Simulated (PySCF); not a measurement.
These are PySCF 2.14.0 with PBE0-D4/def2-TZVP // PBE0-D4/def2-SVP values and carry that method's errors.

```python
import json, numpy as np
from pyscf import gto, dft
from fastk import lowrank_exchange
atoms = """
C     -0.114602     1.187455     0.000193
C     -1.236385     0.362410     0.006332
C     -1.042829    -1.019323     0.005591
N      0.157407    -1.593172    -0.000696
C      1.223468    -0.797367    -0.006515
C      1.145933     0.595690    -0.006396
H     -0.221119     2.275347     0.000521
H     -2.246347     0.778312     0.011626
H     -1.906453    -1.695023     0.010344
H      2.201641    -1.292915    -0.011601
H      2.056157     1.199418    -0.011366
"""
def scf(charge, spin, dm0=None):
    mol = gto.M(atom=atoms, basis='def2-tzvp', ecp={}, charge=charge, spin=spin, verbose=4, max_memory=7560)
    mf = dft.KS(mol, xc='pbe0').density_fit(auxbasis="def2-universal-jkfit")
    mf.disp = 'd4'
    mf.grids.level = 3
    mf.conv_tol = 1e-8
    mf.max_cycle = 60
    mf.kernel(dm0)
    if not mf.converged:
        mf = mf.newton().run(mf.mo_coeff, mf.mo_occ).undo_soscf()
    return mf
mf = scf(0, 0)
lowrank_exchange(mf)  # same exchange matrices as the stock routine, built faster for response steps
e, occ = np.ravel(mf.mo_energy), np.ravel(mf.mo_occ)
ev = 27.211386245988
occupied, empty = np.sort(e[occ > 0]) * ev, np.sort(e[occ == 0]) * ev
print("highest occupied levels (eV):", np.round(occupied[-6:], 3))
print("lowest empty levels (eV):", np.round(empty[:6], 3))
res = dict(converged=bool(mf.converged), energy=mf.e_tot, dispersion=float(mf.get_dispersion()) if mf.do_disp() else 0.0, nlc=bool(mf.do_nlc()), nao=mf.mol.nao, cycles=mf.cycles,
           occupied=occupied[-8:].tolist(), empty=empty[:8].tolist(), dipole=mf.dip_moment().tolist(), s2=float(mf.spin_square()[0]),
           mulliken=mf.mulliken_pop(verbose=3)[1].tolist(), meta_lowdin=mf.mulliken_meta(verbose=3)[1].tolist())
mf.grids = dft.gen_grid.Grids(mf.mol).set(level=1).build()  # coarser grid for the response steps
for singlet, n in ((True, 6), (False, 3)):
    td = mf.TDA(); td.singlet = singlet; td.nstates = n; td.conv_tol = 1e-4; td.kernel(); td.analyze(verbose=3)
    res["singlets" if singlet else "triplets"] = dict(e=(td.e * ev).tolist(), converged=np.ravel(td.converged).tolist(), f=td.oscillator_strength().tolist() if singlet else None)
dm = mf.make_rdm1()
res["vertical"] = []
for charge, spin in [(1, 1)]:
    ion = scf(charge, spin, np.array([dm / 2, dm / 2]) if dm.ndim == 2 else dm.sum(0))
    res["vertical"].append(dict(charge=charge, spin=spin, energy=ion.e_tot, converged=bool(ion.converged), s2=float(ion.spin_square()[0]), homo=float(np.ravel(ion.mo_energy)[np.ravel(ion.mo_occ) > 0].max() * ev)))
json.dump(res, open("result.json", "w"))
```

Output (fastk is a local helper that only speeds up exchange builds; the second block of atomic charges is the meta-Löwdin one):

```
nuclear repulsion = 206.209572654439
number of shells = 86
number of NR pGTOs = 316
number of NR cGTOs = 216
basis = def2-tzvp
ecp = {}

******** <class 'pyscf.df.df_jk.DFRKS'> ********
method = DFRKS
initial guess = minao
damping factor = 0
level_shift factor = 0
DIIS = <class 'pyscf.scf.diis.CDIIS'>
diis_start_cycle = 1
diis_space = 8
diis_damp = 0
SCF conv_tol = 1e-08
SCF conv_tol_grad = None
SCF max_cycles = 60
direct_scf = False
XC library pyscf.dft.libxc version 7.1.2
    S. Lehtola, C. Steigemann, M. J. T. Oliveira, and M. A. L. Marques,  SoftwareX 7, 1–5 (2018)
XC functionals = pbe0
    C. Adamo and V. Barone,  J. Chem. Phys. 110, 6158 (1999)
    M. Ernzerhof and G. E. Scuseria,  J. Chem. Phys. 110, 5029 (1999)
radial grids:
    Treutler-Ahlrichs [JCP 102, 346 (1995); DOI:10.1063/1.469408] (M4) radial grids

becke partition: Becke, JCP 88, 2547 (1988); DOI:10.1063/1.454033
grids dens level: 3
symmetrized grids: False
small_rho_cutoff = 0
Initial guess from minao.
tot grids = 133536
******** <class 'pyscf.df.df.DF'> ********
auxbasis = def2-universal-jkfit
Calc dispersion correction with DFTD4.
Parameters: xc=pbe0, atm=True
init E= -249.020172127982
  HOMO = -0.297983395948355  LUMO = -0.100095627301373  gap/eV = 5.38480
cycle= 1 E= -248.056986345323  delta_E= 0.963  |g|= 0.313  |ddm|= 2.73
  HOMO = -0.206123847787786  LUMO = 0.00855064338284856  gap/eV = 5.84159
cycle= 2 E= -248.052969453735  delta_E= 0.00402  |g|= 0.359  |ddm|= 0.864
  HOMO = -0.273636484010774  LUMO = -0.0302300343586559  gap/eV = 6.62343
cycle= 3 E= -248.082434366792  delta_E= -0.0295  |g|= 0.071  |ddm|= 0.511
  HOMO = -0.269594736693194  LUMO = -0.0322395709645731  gap/eV = 6.45876
cycle= 4 E= -248.083074184755  delta_E= -0.00064  |g|= 0.0407  |ddm|= 0.0732
  HOMO = -0.273035245740964  LUMO = -0.0307690452781696  gap/eV = 6.59240
cycle= 5 E= -248.083451730631  delta_E= -0.000378  |g|= 0.00967  |ddm|= 0.04
  HOMO = -0.27176590908368  LUMO = -0.0304589523030657  gap/eV = 6.56630
cycle= 6 E= -248.083474949643  delta_E= -2.32e-05  |g|= 0.00354  |ddm|= 0.0121
  HOMO = -0.271966121316724  LUMO = -0.0305617826855361  gap/eV = 6.56895
cycle= 7 E= -248.083478107354  delta_E= -3.16e-06  |g|= 0.000355  |ddm|= 0.00267
  HOMO = -0.27195361674663  LUMO = -0.0305673210556919  gap/eV = 6.56846
cycle= 8 E= -248.083478132981  delta_E= -2.56e-08  |g|= 0.000179  |ddm|= 0.000346
  HOMO = -0.271951204095949  LUMO = -0.0305568457974383  gap/eV = 6.56868
cycle= 9 E= -248.083478139956  delta_E= -6.98e-09  |g|= 3.07e-05  |ddm|= 0.000104
  HOMO = -0.271959993149972  LUMO = -0.0305590852708544  gap/eV = 6.56885
Extra cycle  E= -248.083478139725  delta_E= 2.31e-10  |g|= 4.64e-05  |ddm|= 6.97e-05
converged SCF energy = -248.083478139725
highest occupied levels (eV): [-11.437 -11.435 -10.31   -8.357  -7.629  -7.4  ]
lowest empty levels (eV): [-0.832 -0.502  1.494  2.29   2.583  3.13 ]
Calc dispersion correction with DFTD4.
Parameters: xc=pbe0, atm=True
Dipole moment(X, Y, Z, Debye): -0.21504,  2.19603,  0.00073
 ** Mulliken atomic charges  **
charge of    0C =     -0.14501
charge of    1C =     -0.08494
charge of    2C =     -0.05783
charge of    3N =     -0.20376
charge of    4C =     -0.05793
charge of    5C =     -0.08476
charge of    6H =      0.13016
charge of    7H =      0.12749
charge of    8H =      0.12454
charge of    9H =      0.12448
charge of   10H =      0.12755
 ** Mulliken atomic charges  **
charge of    0C =     -0.09087
charge of    1C =     -0.14756
charge of    2C =      0.00367
charge of    3N =     -0.25151
charge of    4C =      0.00367
charge of    5C =     -0.14754
charge of    6H =      0.12784
charge of    7H =      0.12757
charge of    8H =      0.12358
charge of    9H =      0.12355
charge of   10H =      0.12760
tot grids = 43384

******** <class 'pyscf.tdscf.rks.TDA'> for <class 'pyscf.df.df_jk.DFRKS'> ********
nstates = 6 singlet
deg_eia_thresh = 1.000e-03
wfnsym = None
conv_tol = 0.0001
eigh lindep = 1e-12
eigh level_shift = 0
eigh max_cycle = 100

Excitation energies (eV)
[4.9014139  5.1610174  5.69286695 6.649832   7.72673235 7.78410045]

** Singlet excitation energies and oscillator strengths **
Excited State   1:      4.90141 eV    252.96 nm  f=0.0048
Excited State   2:      5.16102 eV    240.23 nm  f=0.0000
Excited State   3:      5.69287 eV    217.79 nm  f=0.0360
Excited State   4:      6.64983 eV    186.45 nm  f=0.0240
Excited State   5:      7.72673 eV    160.46 nm  f=0.0000
Excited State   6:      7.78410 eV    159.28 nm  f=0.0969

******** <class 'pyscf.tdscf.rks.TDA'> for <class 'pyscf.df.df_jk.DFRKS'> ********
nstates = 3 triplet
deg_eia_thresh = 1.000e-03
wfnsym = None
conv_tol = 0.0001
eigh lindep = 1e-12
eigh level_shift = 0
eigh max_cycle = 100

Excitation energies (eV)
[4.14205156 4.24014268 4.58786084]

** Triplet excitation energies and oscillator strengths **
Excited State   1:      4.14205 eV    299.33 nm  f=0.0000
Excited State   2:      4.24014 eV    292.41 nm  f=0.0000
Excited State   3:      4.58786 eV    270.24 nm  f=0.0000

nuclear repulsion = 206.209572654439
number of shells = 86
number of NR pGTOs = 316
number of NR cGTOs = 216
basis = def2-tzvp
ecp = {}

******** <class 'pyscf.df.df_jk.DFUKS'> ********
method = DFUKS
initial guess = minao
damping factor = 0
level_shift factor = 0
DIIS = <class 'pyscf.scf.diis.CDIIS'>
diis_start_cycle = 1
diis_space = 8
diis_damp = 0
SCF conv_tol = 1e-08
SCF conv_tol_grad = None
SCF max_cycles = 60
direct_scf = False
number electrons alpha = 21  beta = 20
XC library pyscf.dft.libxc version 7.1.2
    S. Lehtola, C. Steigemann, M. J. T. Oliveira, and M. A. L. Marques,  SoftwareX 7, 1–5 (2018)
XC functionals = pbe0
    C. Adamo and V. Barone,  J. Chem. Phys. 110, 6158 (1999)
    M. Ernzerhof and G. E. Scuseria,  J. Chem. Phys. 110, 5029 (1999)
radial grids:
    Treutler-Ahlrichs [JCP 102, 346 (1995); DOI:10.1063/1.469408] (M4) radial grids

becke partition: Becke, JCP 88, 2547 (1988); DOI:10.1063/1.454033
grids dens level: 3
symmetrized grids: False
small_rho_cutoff = 0
tot grids = 133536
******** <class 'pyscf.df.df.DF'> ********
auxbasis = def2-universal-jkfit
Calc dispersion correction with DFTD4.
Parameters: xc=pbe0, atm=True
init E= -248.082444327824
  alpha nocc = 21  HOMO = -0.271945799949974  LUMO = -0.0305545749050006
  beta  nocc = 20  HOMO = -0.280358423636922  LUMO = -0.271945799949975

WARN: HOMO -0.271945799949974 >= LUMO -0.271945799949975

cycle= 1 E= -247.652142800434  delta_E= 0.43  |g|= 0.375  |ddm|= 0.648
  alpha nocc = 21  HOMO = -0.554884054018305  LUMO = -0.330903754959731
  beta  nocc = 20  HOMO = -0.55569027135672  LUMO = -0.552595817360188
  HOMO = -0.554884054018  LUMO = -0.55259581736  gap/eV = 0.06227
cycle= 2 E= -247.302006810602  delta_E= 0.35  |g|= 0.969  |ddm|= 1.02
  alpha nocc = 21  HOMO = -0.545333399889843  LUMO = -0.282844906648402
  beta  nocc = 20  HOMO = -0.516061484342949  LUMO = -0.475131077214101
  HOMO = -0.516061484343  LUMO = -0.475131077214  gap/eV = 1.11377
cycle= 3 E= -247.722033095712  delta_E= -0.42  |g|= 0.163  |ddm|= 0.818
  alpha nocc = 21  HOMO = -0.505400348633117  LUMO = -0.256292582912303
  beta  nocc = 20  HOMO = -0.487047315861048  LUMO = -0.438504337912512
  HOMO = -0.487047315861  LUMO = -0.438504337913  gap/eV = 1.32092
cycle= 4 E= -247.73376993563  delta_E= -0.0117  |g|= 0.0423  |ddm|= 0.0991
  alpha nocc = 21  HOMO = -0.50500019179178  LUMO = -0.257252579610196
  beta  nocc = 20  HOMO = -0.500349546021567  LUMO = -0.421864248861716
  HOMO = -0.500349546022  LUMO = -0.421864248862  gap/eV = 2.13569
cycle= 5 E= -247.734822608921  delta_E= -0.00105  |g|= 0.0195  |ddm|= 0.0418
  alpha nocc = 21  HOMO = -0.504491188420999  LUMO = -0.259507529237929
  beta  nocc = 20  HOMO = -0.501907908120039  LUMO = -0.420270776018647
  HOMO = -0.50190790812  LUMO = -0.420270776019  gap/eV = 2.22146
cycle= 6 E= -247.734973160916  delta_E= -0.000151  |g|= 0.0123  |ddm|= 0.016
  alpha nocc = 21  HOMO = -0.50431771003214  LUMO = -0.259639160341911
  beta  nocc = 20  HOMO = -0.503117892135044  LUMO = -0.419846985340818
  HOMO = -0.503117892135  LUMO = -0.419846985341  gap/eV = 2.26592
cycle= 7 E= -247.73509333963  delta_E= -0.00012  |g|= 0.00353  |ddm|= 0.0121
  alpha nocc = 21  HOMO = -0.503958024410643  LUMO = -0.259666318880056
  beta  nocc = 20  HOMO = -0.503415757440734  LUMO = -0.419423605985372
  HOMO = -0.503415757441  LUMO = -0.419423605985  gap/eV = 2.28554
cycle= 8 E= -247.73511558639  delta_E= -2.22e-05  |g|= 0.00201  |ddm|= 0.00589
  alpha nocc = 21  HOMO = -0.503758508173178  LUMO = -0.259773406984448
  beta  nocc = 20  HOMO = -0.503570496748622  LUMO = -0.419279662349105
  HOMO = -0.503570496749  LUMO = -0.419279662349  gap/eV = 2.29367
cycle= 9 E= -247.735124846306  delta_E= -9.26e-06  |g|= 0.00133  |ddm|= 0.00419
  alpha nocc = 21  HOMO = -0.503693427819449  LUMO = -0.25974951911644
  beta  nocc = 20  HOMO = -0.503626837546912  LUMO = -0.419186980963978
  HOMO = -0.503626837547  LUMO = -0.419186980964  gap/eV = 2.29773
cycle= 10 E= -247.735129316027  delta_E= -4.47e-06  |g|= 0.000539  |ddm|= 0.00327
  alpha nocc = 21  HOMO = -0.503741616779145  LUMO = -0.259815998806678
  beta  nocc = 20  HOMO = -0.503601460819608  LUMO = -0.419244099012367
  HOMO = -0.50360146082  LUMO = -0.419244099012  gap/eV = 2.29548
cycle= 11 E= -247.735130421007  delta_E= -1.1e-06  |g|= 0.000205  |ddm|= 0.00196
  alpha nocc = 21  HOMO = -0.503748401181397  LUMO = -0.259835786391329
  beta  nocc = 20  HOMO = -0.503574717993017  LUMO = -0.419235287340186
  HOMO = -0.503574717993  LUMO = -0.41923528734  gap/eV = 2.29499
cycle= 12 E= -247.735130553742  delta_E= -1.33e-07  |g|= 0.000122  |ddm|= 0.000688
  alpha nocc = 21  HOMO = -0.503759805527309  LUMO = -0.259848877185381
  beta  nocc = 20  HOMO = -0.503570087972025  LUMO = -0.419234845425358
  HOMO = -0.503570087972  LUMO = -0.419234845425  gap/eV = 2.29488
cycle= 13 E= -247.735130568428  delta_E= -1.47e-08  |g|= 9.58e-05  |ddm|= 0.000217
  alpha nocc = 21  HOMO = -0.503773945365694  LUMO = -0.259863420123199
  beta  nocc = 20  HOMO = -0.503574050353793  LUMO = -0.419241930536238
  HOMO = -0.503574050354  LUMO = -0.419241930536  gap/eV = 2.29479
cycle= 14 E= -247.735130575587  delta_E= -7.16e-09  |g|= 1.89e-05  |ddm|= 0.000114
  alpha nocc = 21  HOMO = -0.503768299420564  LUMO = -0.259856916231416
  beta  nocc = 20  HOMO = -0.50356661531336  LUMO = -0.419232814668412
  HOMO = -0.503566615313  LUMO = -0.419232814668  gap/eV = 2.29484
Extra cycle  E= -247.735130575688  delta_E= -1.01e-10  |g|= 1.97e-05  |ddm|= 2.73e-05
converged SCF energy = -247.735130575688  <S^2> = 0.75933204  2S+1 = 2.0093104
```

Cost: about 4 core-minutes (a rough figure).
